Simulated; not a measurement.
Cubic ReO₃ was calculated with PBEsol (plane waves, PAW).

Numerical settings: plane-wave cutoff 520 eV, 14×14×14 k mesh, Fermi–Dirac smearing 0.05 eV, no spin polarisation, scalar-relativistic PAW data made under PBE.

Computed at the level's own relaxed cell.

Predict the volume per atom, bulk modulus B0, equilibrium lattice constant a and pressure derivative B′ of the bulk modulus.


volume per atom: 13.15 Å³/atom
bulk modulus B0: 259 GPa
equilibrium lattice constant a: 3.746 Å
pressure derivative B′ of the bulk modulus: 4.6

The run finds no gap.

Measured, for comparison: equilibrium volume per atom 13.18 Å³/atom, lattice constant a 3.750 Å (12 K, zero-point motion not removed; as tabulated in Božin et al. (2012), arXiv:1206.7116). Computed (rounded) less measured: equilibrium volume per atom -0.2 %, lattice constant a -0.1 %.

Spin–orbit coupling is not included.

It cost about 70 core-seconds (a rough figure) of CPU time.
